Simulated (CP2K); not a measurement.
# NO2 (nitrogen dioxide): PM3

Aim: the energy change on altering one bond length of NO2 (nitrogen dioxide) at PM3, from 2 runs. 

The results are computed with CP2K 2026.2.

14 further runs of the same task are left out: 9 that didn't finish, 5 set aside as unsound or not needed.

**What was measured.**

NIST CCCBDB quotes, for the gas: dipole moment 0.32 D.

The runs below are set against these values where they give the same quantity.

**1. The structure to begin with**

The species is NO2 (3 atoms), meant as a doublet with charge 0. As SMILES, `[O]N=O`. The shape is that of a PBE0-D4/def2-TZVP optimisation.

Bond lengths: O1–N2 1.183 Å, N2–O3 1.183 Å. Angles: O1–N2–O3 134.8°.

**2. A single-point energy at PM3**

calc.inp

```
&GLOBAL
  PROJECT calc
  RUN_TYPE ENERGY
  PRINT_LEVEL MEDIUM
&END GLOBAL

&FORCE_EVAL
  METHOD Quickstep
  &DFT
    CHARGE 0
    MULTIPLICITY 2
    UKS T
    &QS
      METHOD PM3
      EPS_DEFAULT 1.0E-10
      &SE
        &COULOMB
          CUTOFF [angstrom] 50
          RC_RANGE [angstrom] 0
        &END COULOMB
        &EXCHANGE
          CUTOFF [angstrom] 50
          RC_RANGE [angstrom] 0
        &END EXCHANGE
      &END SE
    &END QS
    &POISSON
      PERIODIC NONE
      POISSON_SOLVER ANALYTIC
    &END POISSON
    &SCF
      SCF_GUESS ATOMIC
      EPS_SCF 1.0E-07
      MAX_SCF 40
      &OT ON
        MINIMIZER CG
        PRECONDITIONER FULL_ALL
      &END OT
      &OUTER_SCF
        EPS_SCF 1.0E-07
        MAX_SCF 5
      &END OUTER_SCF
    &END SCF
    &PRINT
      &MOMENTS
        PERIODIC F
        REFERENCE COM
        MAX_MOMENT 1
      &END MOMENTS
      &MO_CUBES
        NLUMO 1
        NHOMO -1
        WRITE_CUBE F
      &END MO_CUBES
      &HIRSHFELD OFF
      &END HIRSHFELD
    &END PRINT
  &END DFT
  &SUBSYS
    &CELL
      ABC [angstrom] 16.5 18.2 16.3
      PERIODIC NONE
    &END CELL
    &COORD
      SCALED T
      O    0.51440091   0.44028874   0.50005706
      N    0.48559909   0.49924918   0.49106871
      O    0.50506333   0.55971126   0.50893129
    &END COORD
  &END SUBSYS
&END FORCE_EVAL
```

Launch:

```console
$ OMP_NUM_THREADS=1 cp2k.psmp -i calc.inp -o calc.out
```

Log:

```text
CP2K| version string:                                       CP2K version 2026.2
[...]
 GLOBAL| Method name                                                        CP2K
[...]
 GLOBAL| Run type                                                         ENERGY
[...]
                             - Atoms:                                          3
[...]
                             - Spherical basis functions:                     12
[...]
 Number of electrons:                                                          9
[...]
     1 OT CG       0.15E+00    0.0     0.19786021       -25.0860382359 -2.51E+01
[...]
    14 OT CG       0.83E+00    0.0     0.00000006       -27.4311016017 -2.12E-12
  *** SCF run converged in    14 steps ***
  Core-core repulsion energy [eV]:                            796.05524072822641
  Core Hamiltonian energy [eV]:                             -1236.56102664698665
  Two-electron integral energy [eV]:                         -611.86489874634719
  Electronic energy [eV]:                                   -1542.49347602016019
  Total energy [eV]:                                         -746.43823529193389
  Atomic reference energy [eV]:                               746.36377685034483
  Heat of formation [kcal/mol]:                                -1.71705258979463
[...]
 SE_DIPOLE| Moment [Debye]          1.13247439       0.03889343       0.62237447
 SE_DIPOLE| Derivative [a.u.]       0.00000000       0.00000000       0.00000000
 *** WARNING in qs_scf_post_se.F:140 :: Printing of MO cube files not ***
 *** implemented for Semi-Empirical method.                           ***
 ENERGY| Total FORCE_EVAL ( QS ) energy [hartree]            -27.431101601695552
[...]
```

It took 0.99 s on 1 thread of Arm Neoverse V2, shared host.

**3. The distorted shape at the same level**

qs.inp

```
&GLOBAL
  PROJECT qs
  RUN_TYPE ENERGY
  PRINT_LEVEL MEDIUM
&END

&FORCE_EVAL
  METHOD Quickstep
  &DFT
    MULTIPLICITY 2
    SPIN_POLARIZED T
    &QS
      METHOD PM3
      EPS_DEFAULT 1.0E-10
      &SE
        &COULOMB
          CUTOFF [angstrom] 50
          RC_RANGE [angstrom] 0
        &END
        &EXCHANGE
          CUTOFF [angstrom] 50
          RC_RANGE [angstrom] 0
        &END
      &END
    &END
    &POISSON
      PERIODIC NONE
      POISSON_SOLVER ANALYTIC
    &END
    &SCF
      SCF_GUESS ATOMIC
      EPS_SCF 1.0E-07
      MAX_SCF 40
      &OT
        MINIMIZER CG
        PRECONDITIONER FULL_ALL
      &END
      &OUTER_SCF
        EPS_SCF 1.0E-07
        MAX_SCF 5
      &END
    &END
    &PRINT
      &MOMENTS
        PERIODIC F
        REFERENCE COM
        MAX_MOMENT 1
      &END
      &MO_CUBES
        NLUMO 1
        NHOMO -1
        WRITE_CUBE F
      &END
      &HIRSHFELD OFF
      &END
    &END
  &END
  &SUBSYS
    &CELL
      ABC 16.5 18.5 16.4
      PERIODIC NONE
    &END
    &COORD
      SCALED T
      O    0.51440091   0.43233559   0.49739390
      N    0.48559909   0.49033992   0.48846037
      O    0.51090206   0.56766441   0.51153963
    &END
  &END
&END
```

Launch:

```console
$ OMP_NUM_THREADS=1 cp2k.psmp qs.inp > qs.out
```

Log:

```text
CP2K| version string:                                       CP2K version 2026.2
[...]
 GLOBAL| Method name                                                        CP2K
[...]
 GLOBAL| Run type                                                         ENERGY
[...]
                             - Atoms:                                          3
[...]
                             - Spherical basis functions:                     12
[...]
 Number of electrons:                                                          9
[...]
     1 OT CG       0.15E+00    0.0     0.17092986       -25.4225175707 -2.54E+01
[...]
     9 OT CG       0.94E+00    0.0     0.00000009       -27.3437165250 -1.59E-12
  *** SCF run converged in     9 steps ***
  Core-core repulsion energy [eV]:                            718.66429906045494
  Core Hamiltonian energy [eV]:                             -1217.82509716697041
  Two-electron integral energy [eV]:                         -489.79913664226996
  Electronic energy [eV]:                                   -1462.72466548810553
  Total energy [eV]:                                         -744.06036642765048
  Atomic reference energy [eV]:                               746.36377685034483
  Heat of formation [kcal/mol]:                                53.11791043756036
[...]
 SE_DIPOLE| Moment [Debye]          0.74893692       1.96022003       0.61520740
 SE_DIPOLE| Derivative [a.u.]       0.00000000       0.00000000       0.00000000
 *** WARNING in qs_scf_post_se.F:140 :: Printing of MO cube files not ***
 *** implemented for Semi-Empirical method.                           ***
 ENERGY| Total FORCE_EVAL ( QS ) energy [hartree]            -27.343716525037259
[...]
```

Wall time 1.4 s (1 thread of Arm Neoverse V2, shared host).

**4. Summary of results**

Level: PM3.

| quantity | value |
| --- | --- |
| first shape: total energy | -27.43110 Eh |
| first shape: dipole moment | 1.29 D |
| first shape: heat of formation | -1.7 kcal/mol |
| distorted shape: total energy | -27.34372 Eh |
| distorted shape: dipole moment | 2.19 D |
| distorted shape: heat of formation | 53.1 kcal/mol |
| energy change with the N2–O3 bond stretched from 1.183 to 1.538 Å | 2.378 eV |

In words: With the N2–O3 bond stretched from 1.183 to 1.538 Å the energy rises by 2.38 eV (229 kJ/mol). The first shape isn't relaxed at this level, so the change isn't measured from a minimum. Experiment gives 0.32 D for the dipole moment (NIST CCCBDB), so the computed value is 0.97 D (304 %) too high.
